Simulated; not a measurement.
# AlBH (quartet): correlated methods under varied settings at a displaced geometry (v2)

Aim: run AlBH (quartet) at one geometry under a spread of methods and options, and see what each costs and gives.

Program: an electronic-structure code, Gaussian basis. Level of theory: the settings change from run to run. These are calculated values, not measurements.

20 further runs of the same task are left out: 8 that didn't finish, 12 set aside as unsound or not needed.

**1. The geometry**

The geometry is a PBE0/def2-TZVP stationary point (not a proven minimum) with its atoms shifted at random (size 0.100 Å).

3 atoms, charge 0, spin multiplicity 4.

Atoms are counted from 1 here; the program's logs count them from 0.

Bond lengths: B1–Al2 1.932 Å, Al2–H3 1.587 Å. Angles: B1–Al2–H3 172.2°.

**2. CCSD(T) on ROHF/6-31G**

Input file in.yaml:

```yaml
crystal:
  periodic: [false, false, false]
  atoms:
    - {symbol: B, position_ang: [0.084376, 0.005225, 1.811998]}
    - {symbol: Al, position_ang: [-0.080498, 0.013599, -0.113409]}
    - {symbol: H, position_ang: [-0.003878, -0.018825, -1.698589]}
basis:
  gaussian: {orbitals: 6-31G}
magnetization: {spin_polarized: false, initial_magnetization: 3}
correlation: {method: ccsd_t, electrons: all}
accuracy: high
scf: {lower_state_search: light}
```

Launch:

```
dft run in.yaml --threads 1 --pin off --events-out ev --progress --plain --max-ram 2393MiB
```

Standard output:

```text
Functional definition: HF
  name "HF"
  cite "Fock, Z. Phys. 61, 126 (1930) doi:10.1007/BF01340294"
  parent pbe
  exchange = exact_x
  correlation = 0
523 factors; integrals over basis functions are off by at most 2.9e-9 eV
mean field evaluation 1: about -7263.5990 eV, gradient 7.1e0 eV
mean field evaluation 2: about -7263.6046 eV, gradient 7.1e0 eV
mean field evaluation 4: about -7264.9984 eV, gradient 2.0e0 eV
mean field evaluation 8: about -7265.1356 eV, gradient 3.1e-1 eV
mean field evaluation 16: about -7265.1376 eV, gradient 1.7e-8 eV
mean field evaluation 32: about -7265.1084 eV, gradient 5.8e-1 eV
mean field evaluation 64: about -7262.3877 eV, gradient 1.3e0 eV
mean field evaluation 96: about -7262.4681 eV, gradient 2.2e-2 eV
mean field evaluation 128: about -7262.6728 eV, gradient 1.2e-1 eV
mean field -7265.13757118 eV, -266.9888812539 hartree, gradient 1.7e-8 eV, S^2 3.750000; 6 other end points of the search recorded, 0 dependent functions left out
mean field evaluation 160: about -7265.1428 eV, gradient 5.3e-1 eV
determinant -7265.13757118 eV, -266.9888812539 hartree, with singles and doubles -7267.43910920 eV, -267.0734612161 hartree
determinant -7262.67339250 eV, -266.8983243575 hartree, with singles and doubles -7264.49424518 eV, -266.9652394594 hartree
determinant -7262.46808821 eV, -266.8907795640 hartree, with singles and doubles -7264.32992254 eV, -266.9592007138 hartree
determinant -7261.81403808 eV, -266.8667436652 hartree, with singles and doubles -7264.15109463 eV, -266.9526289091 hartree
reference -7265.13757118 eV, -266.9888812539 hartree; 11, 8 occupied and 13, 16 virtual orbitals, 523 factors
second order -1.69984476 eV of doubles, -0.01739213 eV of singles
cycle   1  -2.30143567 eV  change    1.0e-4 eV  update   6.7e-4
cycle   2  -2.30133721 eV  change    9.8e-5 eV  update   4.4e-4
cycle   3  -2.30132312 eV  change    1.4e-5 eV  update   1.6e-4
cycle   4  -2.30136198 eV  change   -3.9e-5 eV  update   8.8e-5
cycle   5  -2.30145250 eV  change   -9.1e-5 eV  update   2.8e-5
cycle   6  -2.30147245 eV  change   -2.0e-5 eV  update   6.6e-6
cycle   7  -2.30147316 eV  change   -7.1e-7 eV  update   2.9e-6
cycle   8  -2.30147051 eV  change    2.6e-6 eV  update   1.4e-6
cycle   9  -2.30146990 eV  change    6.1e-7 eV  update   4.8e-7
cycle  10  -2.30147005 eV  change   -1.5e-7 eV  update   1.9e-7
cycle  11  -2.30147008 eV  change   -3.0e-8 eV  update   8.1e-8
cycle  12  -2.30147001 eV  change    6.8e-8 eV  update   4.1e-8
cycle  13  -2.30147000 eV  change    1.2e-8 eV  update   2.5e-8
cycle  14  -2.30146979 eV  change    2.1e-7 eV  update   7.9e-8
cycle  15  -2.30146969 eV  change    9.2e-8 eV  update   3.4e-8
cycle  16  -2.30146969 eV  change    8.8e-9 eV  update   1.2e-8
cycle  17  -2.30146969 eV  change  -3.4e-10 eV  update   4.9e-9
cycle  18  -2.30146968 eV  change    1.3e-9 eV  update   1.8e-9
perturbative correction -0.06785477 eV, -0.0024936170 hartree
Total energy: -7267.50689564 eV, -267.0759523218 hartree
```

Wall time 3.8 s (1 thread of Arm Neoverse N1, shared host).

From the report: correlation -2.3693 eV; T1 0.018; largest double amplitude 0.09.

**3. BCCD on ROHF/6-31G**

in.yaml: that of step 2 with these lines changed.

```diff
@@ -9,4 +9,5 @@
 magnetization: {spin_polarized: false, initial_magnetization: 3}
-correlation: {method: ccsd_t, electrons: all}
-accuracy: high
-scf: {lower_state_search: light}
+hamiltonian: {pseudopotentials: {relativity: scalar}}
+correlation: {method: bccd, electrons: valence}
+scf: {lower_state_search: off}
+output: {forces: true}
```

The command is unchanged.

Standard output:

```text
Functional definition: HF
  name "HF"
  cite "Fock, Z. Phys. 61, 126 (1930) doi:10.1007/BF01340294"
  parent pbe
  exchange = exact_x
  correlation = 0
these checks for a lower state are left out or cut short: starts, cluster_reference, orbital_swaps, neighbouring_geometries, increment
296 factors; integrals over basis functions are off by at most 1.3e-4 eV
mean field evaluation 1: about -7274.5275 eV, gradient 7.0e0 eV
mean field evaluation 2: about -7274.5616 eV, gradient 7.1e0 eV
mean field evaluation 4: about -7275.9551 eV, gradient 2.0e0 eV
mean field evaluation 8: about -7276.0974 eV, gradient 3.0e-1 eV
mean field evaluation 16: about -7276.0992 eV, gradient 5.8e-6 eV
mean field -7276.09923338 eV, -267.3917149097 hartree, gradient 5.8e-6 eV, S^2 3.750000; 0 other end points of the search recorded, 0 dependent functions left out
6 core orbitals not correlated: weight in the atoms' cores, before any rotation towards them, 1.000 or more for the frozen orbitals, at most 0.000 for the correlated occupied ones
reference -7276.09923338 eV, -267.3917149097 hartree; 5, 2 occupied and 13, 16 virtual orbitals, 296 factors
second order -1.57586825 eV of doubles, -0.01720750 eV of singles
cycle   1  -1.96531508 eV  change   -3.7e-1 eV  update   6.7e-2
cycle   2  -2.15296643 eV  change   -1.9e-1 eV  update   3.3e-2
cycle   3  -2.17694864 eV  change   -2.4e-2 eV  update   1.4e-2
cycle   4  -2.17743156 eV  change   -4.8e-4 eV  update   6.4e-3
cycle   5  -2.17961597 eV  change   -2.2e-3 eV  update   2.7e-3
cycle   6  -2.17830018 eV  change    1.3e-3 eV  update   8.2e-4
cycle   7  -2.17875840 eV  change   -4.6e-4 eV  update   2.9e-4
cycle   8  -2.17878725 eV  change   -2.9e-5 eV  update   1.4e-4
cycle   9  -2.17867220 eV  change    1.2e-4 eV  update   6.2e-5
cycle  10  -2.17871434 eV  change   -4.2e-5 eV  update   2.5e-5
cycle  11  -2.17871758 eV  change   -3.2e-6 eV  update   1.1e-5
cycle  12  -2.17871643 eV  change    1.2e-6 eV  update   4.0e-6
cycle  13  -2.17871454 eV  change    1.9e-6 eV  update   1.5e-6
cycle  14  -2.17871462 eV  change   -8.1e-8 eV  update   5.4e-7
the calculation of the forces begins
Total energy: -7278.27794800 eV, -267.4717811951 hartree
Relativity: scalar
Atom 0 at     0.084376     0.005225     1.811998 Å, force     0.022151     0.006328     0.906466 eV/Å
Atom 1 at    -0.080498     0.013599    -0.113409 Å, force     0.031565    -0.013022    -0.623849 eV/Å
Atom 2 at    -0.003878    -0.018825    -1.698589 Å, force    -0.053716     0.006694    -0.282616 eV/Å
Dipole moment:    -0.039670     0.003722    -0.314866 e Å
Checks for a lower state left out: starts, cluster_reference, orbital_swaps, neighbouring_geometries, increment
```

Wall time 1.2 s (1 thread of Arm Neoverse N1, shared host).

From the report: correlation -2.1787 eV; largest double amplitude 0.09.

**4. CCSD(T) on ROHF/6-31G**

in.yaml: that of step 3 with these lines changed.

```diff
@@ -9,5 +9,4 @@
 magnetization: {spin_polarized: false, initial_magnetization: 3}
-hamiltonian: {pseudopotentials: {relativity: scalar}}
-correlation: {method: bccd, electrons: valence}
-scf: {lower_state_search: off}
+correlation: {method: ccsd_t, electrons: all}
+accuracy: high
 output: {forces: true}
```

The command is unchanged.

Standard output:

```text
Functional definition: HF
  name "HF"
  cite "Fock, Z. Phys. 61, 126 (1930) doi:10.1007/BF01340294"
  parent pbe
  exchange = exact_x
  correlation = 0
523 factors; integrals over basis functions are off by at most 2.9e-9 eV
mean field evaluation 1: about -7263.5990 eV, gradient 7.1e0 eV
mean field evaluation 2: about -7263.6046 eV, gradient 7.1e0 eV
mean field evaluation 4: about -7264.9984 eV, gradient 2.0e0 eV
mean field evaluation 8: about -7265.1356 eV, gradient 3.1e-1 eV
mean field evaluation 16: about -7265.1376 eV, gradient 1.7e-8 eV
mean field evaluation 32: about -7265.1084 eV, gradient 5.8e-1 eV
mean field evaluation 64: about -7262.3877 eV, gradient 1.3e0 eV
mean field evaluation 96: about -7262.4681 eV, gradient 2.2e-2 eV
mean field evaluation 128: about -7262.6728 eV, gradient 1.2e-1 eV
mean field -7265.13757118 eV, -266.9888812539 hartree, gradient 1.7e-8 eV, S^2 3.750000; 6 other end points of the search recorded, 0 dependent functions left out
mean field evaluation 160: about -7265.1428 eV, gradient 5.3e-1 eV
determinant -7265.13757118 eV, -266.9888812539 hartree, with singles and doubles -7267.43910920 eV, -267.0734612161 hartree
determinant -7262.67339250 eV, -266.8983243575 hartree, with singles and doubles -7264.49424518 eV, -266.9652394594 hartree
determinant -7262.46808821 eV, -266.8907795640 hartree, with singles and doubles -7264.32992254 eV, -266.9592007138 hartree
determinant -7261.81403808 eV, -266.8667436652 hartree, with singles and doubles -7264.15109463 eV, -266.9526289091 hartree
reference -7265.13757118 eV, -266.9888812539 hartree; 11, 8 occupied and 13, 16 virtual orbitals, 523 factors
second order -1.69984476 eV of doubles, -0.01739213 eV of singles
cycle   1  -2.30143567 eV  change    1.0e-4 eV  update   6.7e-4
cycle   2  -2.30133716 eV  change    9.9e-5 eV  update   4.4e-4
cycle   3  -2.30132312 eV  change    1.4e-5 eV  update   1.6e-4
cycle   4  -2.30136195 eV  change   -3.9e-5 eV  update   8.8e-5
cycle   5  -2.30145248 eV  change   -9.1e-5 eV  update   2.8e-5
cycle   6  -2.30147249 eV  change   -2.0e-5 eV  update   6.6e-6
cycle   7  -2.30147317 eV  change   -6.8e-7 eV  update   2.9e-6
cycle   8  -2.30147051 eV  change    2.7e-6 eV  update   1.4e-6
cycle   9  -2.30146994 eV  change    5.7e-7 eV  update   4.8e-7
cycle  10  -2.30147008 eV  change   -1.4e-7 eV  update   1.9e-7
cycle  11  -2.30147007 eV  change    1.5e-8 eV  update   8.2e-8
cycle  12  -2.30147002 eV  change    4.8e-8 eV  update   3.9e-8
cycle  13  -2.30147001 eV  change    1.4e-8 eV  update   2.3e-8
cycle  14  -2.30146979 eV  change    2.2e-7 eV  update   8.0e-8
cycle  15  -2.30146969 eV  change    9.7e-8 eV  update   3.4e-8
cycle  16  -2.30146968 eV  change    6.7e-9 eV  update   1.2e-8
cycle  17  -2.30146969 eV  change   -2.1e-9 eV  update   5.2e-9
cycle  18  -2.30146968 eV  change   8.3e-10 eV  update   2.0e-9
perturbative correction -0.06785477 eV, -0.0024936170 hartree
the calculation of the forces begins
Total energy: -7267.50689564 eV, -267.0759523218 hartree
Atom 0 at     0.084376     0.005225     1.811998 Å, force     0.029067     0.006235     1.009665 eV/Å
Atom 1 at    -0.080498     0.013599    -0.113409 Å, force     0.025262    -0.012633    -0.691445 eV/Å
Atom 2 at    -0.003878    -0.018825    -1.698589 Å, force    -0.054329     0.006398    -0.318219 eV/Å
Dipole moment:    -0.040003     0.003812    -0.312452 e Å
```

Wall time 7 s (1 thread of Arm Neoverse N1, shared host).

From the report: correlation -2.3693 eV; T1 0.018; largest double amplitude 0.09.

**5. CCSDT on ROHF/6-31G**

in.yaml: that of step 4 with these lines changed.

```diff
@@ -9,4 +9,4 @@
 magnetization: {spin_polarized: false, initial_magnetization: 3}
-correlation: {method: ccsd_t, electrons: all}
-accuracy: high
+correlation: {method: ccsdt, electrons: all}
+scf: {lower_state_search: off}
 output: {forces: true}
```

Launched as before.

Standard output:

```text
Functional definition: HF
  name "HF"
  cite "Fock, Z. Phys. 61, 126 (1930) doi:10.1007/BF01340294"
  parent pbe
  exchange = exact_x
  correlation = 0
these checks for a lower state are left out or cut short: starts, cluster_reference, orbital_swaps, neighbouring_geometries, increment
498 factors; integrals over basis functions are off by at most 9.8e-8 eV
mean field evaluation 1: about -7263.5994 eV, gradient 7.1e0 eV
mean field evaluation 2: about -7263.6047 eV, gradient 7.1e0 eV
mean field evaluation 4: about -7264.9984 eV, gradient 2.0e0 eV
mean field evaluation 8: about -7265.1356 eV, gradient 3.1e-1 eV
mean field evaluation 16: about -7265.1376 eV, gradient 2.8e-6 eV
mean field -7265.13757116 eV, -266.9888812529 hartree, gradient 2.8e-6 eV, S^2 3.750000; 0 other end points of the search recorded, 0 dependent functions left out
reference -7265.13757116 eV, -266.9888812529 hartree; 11, 8 occupied and 13, 16 virtual orbitals, 498 factors
second order -1.69984481 eV of doubles, -0.01739213 eV of singles
cycle   1  -2.06809619 eV  change   -3.5e-1 eV  update   7.1e-2
cycle   2  -2.34001038 eV  change   -2.7e-1 eV  update   3.8e-2
cycle   3  -2.38054787 eV  change   -4.1e-2 eV  update   1.6e-2
cycle   4  -2.39105942 eV  change   -1.1e-2 eV  update   8.0e-3
cycle   5  -2.39516845 eV  change   -4.1e-3 eV  update   2.9e-3
cycle   6  -2.39389547 eV  change    1.3e-3 eV  update   1.3e-3
cycle   7  -2.39379636 eV  change    9.9e-5 eV  update   6.2e-4
cycle   8  -2.39422210 eV  change   -4.3e-4 eV  update   2.8e-4
cycle   9  -2.39422913 eV  change   -7.0e-6 eV  update   1.6e-4
cycle  10  -2.39418470 eV  change    4.4e-5 eV  update   7.2e-5
cycle  11  -2.39418252 eV  change    2.2e-6 eV  update   3.4e-5
cycle  12  -2.39419707 eV  change   -1.5e-5 eV  update   1.4e-5
cycle  13  -2.39420689 eV  change   -9.8e-6 eV  update   6.2e-6
cycle  14  -2.39420546 eV  change    1.4e-6 eV  update   3.3e-6
cycle  15  -2.39420261 eV  change    2.9e-6 eV  update   1.5e-6
cycle  16  -2.39420202 eV  change    5.9e-7 eV  update   6.9e-7
cycle  17  -2.39420214 eV  change   -1.2e-7 eV  update   3.4e-7
the calculation of the forces begins
Total energy: -7267.53177330 eV, -267.0768665587 hartree
Atom 0 at     0.084376     0.005225     1.811998 Å, force     0.031392     0.006099     1.035255 eV/Å
Atom 1 at    -0.080498     0.013599    -0.113409 Å, force     0.022050    -0.012160    -0.702071 eV/Å
Atom 2 at    -0.003878    -0.018825    -1.698589 Å, force    -0.053442     0.006061    -0.333184 eV/Å
Dipole moment:    -0.039936     0.003788    -0.313388 e Å
Checks for a lower state left out: starts, cluster_reference, orbital_swaps, neighbouring_geometries, increment
```

Wall time 78 s (1 thread of Arm Neoverse N1, shared host); peak memory 0.63 GiB.

From the report: correlation -2.3942 eV; T1 0.018; largest double amplitude 0.10.

**6. The runs in one table**

```
                              level  correlated  functions  energy (eV)   time
              CCSD(T) on ROHF/6-31G         all         24   -7267.5069  3.8 s
BCCD on ROHF/6-31G (relativity set)     valence         24   -7278.2779  1.2 s
              CCSD(T) on ROHF/6-31G         all         24   -7267.5069    7 s
                CCSDT on ROHF/6-31G         all         24   -7267.5318   78 s
```

**7. Outcome**

| quantity | value |
| --- | --- |
| runs | 4 |
| quickest | BCCD on ROHF/6-31G (relativity set), 1.2 s |
| slowest | CCSDT on ROHF/6-31G, 78 s |

What this shows: Total energies in different bases, with other cores or another treatment of relativity can't be set against each other. CCSDT on ROHF/6-31G took 66 times as long as BCCD on ROHF/6-31G (relativity set); the jobs differ in more than the method.
